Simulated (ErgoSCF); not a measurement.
**CHN (hydrogen cyanide) at HF/STO-3G**

Aim: the energy of CHN (hydrogen cyanide). 

Program for the calculation: ErgoSCF 3.8.

**The experiment to reproduce.**

From NIST CCCBDB, for the gas: dipole moment 2.98 D.

The session ends by setting its results against them.

## (1) The structure to begin with

CHN has 3 atoms, charge 0, and is taken as a singlet. As SMILES, `C#N`. Geometry: relaxed at PBE0-D4/def2-TZVP.

Bond lengths: C1–N2 1.146 Å, C1–H3 1.069 Å. Angles: N2–C1–H3 180.0°.

## (2) A single-point energy at HF/STO-3G

Contents of job.ego:

```
set_nthreads(1)
molecule_inline
C  -0.01058247 -0.04610932 -0.01058247
N  0.47621098 2.00499942 0.48225811
H  -0.46562852 -1.95889010 -0.47148667
EOF
scf.max_number_of_iterations = 120
scf.output_mulliken_pop = 1
scf.use_diagonalization = 1
basis = "STO-3G"
tmpdir = "."
run "HF"
```

The basis set STO-3G is read from a file made from the Basis Set Exchange's data (not shown).

Launch:

```console
$ ergo < job.ego
```

The log of the run:

```text
INMA ERGO version 3.8
INMA C (charge=6.0) -0.010582 -0.046109 -0.010582
INMA N (charge=7.0) 0.476211 2.004999 0.482258
INMA H (charge=1.0) -0.465629 -1.958890 -0.471487
INMA  max_number_of_iterations := 120
INMA  output_mulliken_pop := 1
INMA  use_diagonalization := 1
INMA  basis := STO-3G
INMA Basis really set to STO-3G
INMA running HF
INMA Running HF
INSC SCF_general constructor, number of basis functions: 11
INSC Min internuclear distance:      2.01946 a.u.  =      1.06865 Angstrom
INSC Max internuclear distance:      4.18439 a.u.  =      2.21428 Angstrom
INSC Euclidean norm of overlap matrix =          1.96917156957  (acc 1.49e-08)
INSC Euclidean norm of invCholFactor after truncation =          2.59110830551
INSC Beginning of SCF cycle 1
INSC nuclearEnergy, energy_2el, energy = 24.044169, 51.230142, -73.555720
INSC Energy   1 =        -73.55571961859
INSC maxabs FDS-SDF is     5.62
INDE E_HOMO =         -0.64162745677
INDE E_LUMO =         -0.03690110013
INSC Beginning of SCF cycle 2
INSC nuclearEnergy, energy_2el, energy = 24.044169, 58.036218, -91.088940
INSC Energy   2 =        -91.08894003400
INSC maxabs FDS-SDF is    0.628
INSC using DIIS to get combined Fock matrix, number of iters used for DIIS:  2
INDE E_HOMO =         -0.10842366107
INDE E_LUMO =          0.32515413782
INSC Beginning of SCF cycle 3
INSC nuclearEnergy, energy_2el, energy = 24.044169, 55.906512, -91.240650
INSC Energy   3 =        -91.24065026978  ( diff     -0.151710235774289 )
INSC maxabs FDS-SDF is    0.578
INSC using DIIS to get combined Fock matrix, number of iters used for DIIS:  3
INDE E_HOMO =         -0.39343927794
INDE E_LUMO =          0.35079622722
INSC Beginning of SCF cycle 4
INSC nuclearEnergy, energy_2el, energy = 24.044169, 56.195747, -91.674088
INSC Energy   4 =        -91.67408786621  ( diff     -0.433437596431304 )
INSC maxabs FDS-SDF is   0.0158
INSC using DIIS to get combined Fock matrix, number of iters used for DIIS:  4
INDE E_HOMO =         -0.45056075102
INDE E_LUMO =          0.35741800322
INSC Beginning of SCF cycle 5
INSC nuclearEnergy, energy_2el, energy = 24.044169, 56.146224, -91.674992
INSC Energy   5 =        -91.67499216578  ( diff     -0.000904299572511 )
INSC maxabs FDS-SDF is  0.00498
INSC using DIIS to get combined Fock matrix, number of iters used for DIIS:  5
INDE E_HOMO =         -0.44576622013
INDE E_LUMO =          0.35195409857
INSC Beginning of SCF cycle 6
INSC nuclearEnergy, energy_2el, energy = 24.044169, 56.142550, -91.675034
INSC Energy   6 =        -91.67503424842  ( diff     -0.000042082635801 )
INSC maxabs FDS-SDF is 0.000922
INSC using DIIS to get combined Fock matrix, number of iters used for DIIS:  6
INDE E_HOMO =         -0.44556194556
INDE E_LUMO =          0.35272820661
INSC Beginning of SCF cycle 7
INSC nuclearEnergy, energy_2el, energy = 24.044169, 56.142722, -91.675038
INSC Energy   7 =        -91.67503799021  ( diff     -0.000003741797329 )
INSC maxabs FDS-SDF is 0.000103
INSC using DIIS to get combined Fock matrix, number of iters used for DIIS:  7
INDE E_HOMO =         -0.44567219581
INDE E_LUMO =          0.35280197726
INSC Beginning of SCF cycle 8
INSC nuclearEnergy, energy_2el, energy = 24.044169, 56.142843, -91.675038
INSC Energy   8 =        -91.67503801978  ( diff     -0.000000029561221 )
INSC maxabs FDS-SDF is 6.54e-06
INSC using DIIS to get combined Fock matrix, number of iters used for DIIS:  8
INDE E_HOMO =         -0.44567796996
INDE E_LUMO =          0.35280308387
INSC Beginning of SCF cycle 9
INSC nuclearEnergy, energy_2el, energy = 24.044169, 56.142833, -91.675038
INSC Energy   9 =        -91.67503802001  ( diff     -0.000000000229761 )
INSC maxabs FDS-SDF is 6.11e-07
INSC using DIIS to get combined Fock matrix, number of iters used for DIIS:  9
INDE E_HOMO =         -0.44567721174
INDE E_LUMO =          0.35280284312
INSC Beginning of SCF cycle 10
INSC nuclearEnergy, energy_2el, energy = 24.044169, 56.142833, -91.675038
INSC Energy  10 =        -91.67503802001  ( diff     -0.000000000001094 )
INSC maxabs FDS-SDF is 5.44e-08
RESC CONVERGED after  10 iterations.
RESC FINAL ENERGY:        -91.67503802001
TISC Main SCF loop took      0.14 usr cpu s       0.01 sys cpu s       0.16 wall s
INSC SCF: dipole_moment_x [atomic units] =      -0.21750356
INSC SCF: dipole_moment_y [atomic units] =      -0.91550797
INSC SCF: dipole_moment_z [atomic units] =      -0.22024805
INSC Sum of Mulliken charges (electrons):      14.0000000
INSC Mulliken charge of atom 0 =       0.0132900
INSC Mulliken charge of atom 1 =      -0.1634611
INSC Mulliken charge of atom 2 =       0.1501712
INSC Sum of Mulliken atomic charges:       0.0000000
```

Run time: 0.48 s. Hardware: 1 thread of Arm Neoverse V2, shared host; peak memory 0.26 GiB.

## (3) Summary of results

Level: HF/STO-3G.

```
     quantity         value
 total energy  -91.67504 Eh
dipole moment        2.46 D
```

What this shows: Mulliken charges run from -0.16 on N2 to +0.15 on H3. The measured dipole moment is 2.98 D (NIST CCCBDB); the computed value is 0.52 D (18 %) too low.
